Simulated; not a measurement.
Values for one crystal, relaxed and computed with PBE (plane waves, PAW); other levels are named.

```yaml
volume_per_atom: 23.45 Å³
electronic_character: metallic (no gap)
Formation energy from the elements (no fitted shifts): -467 meV/atom
Pressure derivative B′: 5.1
Bulk modulus (Birch–Murnaghan fit): 104 GPa
Density of states at the Fermi level: 0.05 states/eV per atom (mean over ±0.08 eV)
Gap with spin–orbit coupling: none (metallic)
```

### Question
Which compound is it?
A) Te2Pt, P-3m1 (Te on 2d, Pt on 1a)
B) Sb2Pt, Pa-3 (Sb on 8c, Pt on 4a)
C) GePt, P6/mmm (Pt on 3f, Ge on 1a, Ge on 2d)
D) NiSb, NiAs type

### Answer
B, Sb2Pt, Pa-3 (Sb on 8c, Pt on 4a)

The cell was relaxed with PBE under the symmetry of its start. No spin polarisation was allowed. The measured gap is 0.11 eV (0 K or low temperature; as given in Y. Saeed, N. Singh, D. Parker et al., Journal of Applied Physics (2013), arXiv:1402.4256), which this level misses. The references are the lowest solids computed at this level, not always the standard phases. Spin–orbit coupling is left out wherever it is not named.

Potentials: the later of the program's two PAW sets.
